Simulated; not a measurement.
According to LDA in a plane-wave PAW code, Zn3N2 in the anti-bixbyite structure (Ia-3) relaxes to a = 9.576 Å. N on 8b has 6 nearest neighbours from 2.08 Å (octahedral). Its formation energy from the elements is -0.073 eV/atom, with no fitted shifts.

Electronic character: no gap, with almost no states at the Fermi level (zero-gap or semimetallic).

The relaxed-ion elastic constants in GPa are C11 = 235, C12 = 130, C44 = 78.3. The elastic constants imply a Debye temperature near 471 K.

Measured, for comparison: ΔH_f (eV/atom) -0.05 [room temperature; 298 K; as given in Rico Friedrich, Stefano Curtarolo, The Journal of Chemical Physics (2024), arXiv:2310.18187] against -0.07. The calculation is for a static lattice.

Symmetry was held in the LDA relaxation. As this level gives no gap, shear constants depend on the k-mesh and smearing (Fermi–Dirac, 0.1 eV here). The references are the lowest solids computed at this level, not always the standard phases (solids in place of the gases).

Potentials: the later of the program's two PAW sets.
